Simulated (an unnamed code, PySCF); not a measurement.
System: SiF4, charge 0, singlet. SiF4 (tetrafluorosilane, SMILES F[Si](F)(F)F).
B3LYP-D3(BJ)/def2-TZVP minimum from the unnamed code:
```xyz
5

Si     0.0000     0.0000     0.0000
F      0.9027     0.9354     0.8757
F     -0.8806    -0.8997     0.9336
F     -0.9289     0.8739    -0.9111
F      0.9068    -0.9096    -0.8983
```
Charge 0, spin multiplicity 1.

Total energies in hartree (unnamed code). Radicals and triplets start from unrestricted determinants; spin-orbit coupling is neglected. Cores are frozen in correlated methods. No relativity.

```csv
species,HF/cc-pV(T+d)Z,CCSD(T)/cc-pV(T+d)Z,HF/cc-pV(Q+d)Z,CCSD(T)/cc-pV(Q+d)Z,CCSD(T)/cc-pV(D+d)Z,CCSDT(Q)/cc-pV(D+d)Z
1: SiF4 (SMILES F[Si](F)(F)F),-687.15753,-688.29793,-687.20187,-688.44639,-687.81621,-687.81861
2: Si (triplet),-288.85649,-288.93344,-288.85845,-288.93781,-288.91643,-288.91690
3: F (doublet),-99.40552,-99.62036,-99.41377,-99.65026,-99.52757,-99.52776
```

**Question.** Work out the enthalpy of formation at 298 K (by atomisation, with ideal-gas terms from PySCF's Hessian at B3LYP-D3(BJ)/def2-TZVP and the atoms' measured values of the G2/97 table; no spin-orbit terms) in kcal/mol: take Hartree-Fock from cc-pV(Q+d)Z, extrapolate the CCSD(T) correlation energy as X^-3 (X = 3, 4), and add CCSDT(Q) - CCSD(T) in cc-pV(D+d)Z. The further terms named in the bracket sum to +0.29813 hartree. 1 hartree = 627.51 kcal/mol.

**Answer.** 
Species 1: correlation (64·(-1.24452) - 27·(-1.14040))/37 = -1.32050; step -0.00240; E1 = -687.20187 + (-1.32050) + (-0.00240) = -688.52477
Species 2: correlation (64·(-0.07936) - 27·(-0.07695))/37 = -0.08112; step -0.00047; E2 = -288.85845 + (-0.08112) + (-0.00047) = -288.94004
Species 3: correlation (64·(-0.23649) - 27·(-0.21484))/37 = -0.25229; step -0.00019; E3 = -99.41377 + (-0.25229) + (-0.00019) = -99.66625
+1·E1 -1·E2 -4·E3 +0.29813 = -0.62160 hartree = -390.1 kcal/mol. Measured: -386.0 kcal/mol, -1615.0 kJ/mol (G2/97 table in ASE (Curtiss et al.)); atomic spin-orbit terms, which the calculations lack, would raise the computed values. The composite differs from it by -4.1 kcal/mol; core, relativistic and spin-orbit terms are not in it. Spin-orbit coupling in the atoms and scalar relativity both weaken the computed binding, so leaving them out makes the result too negative.
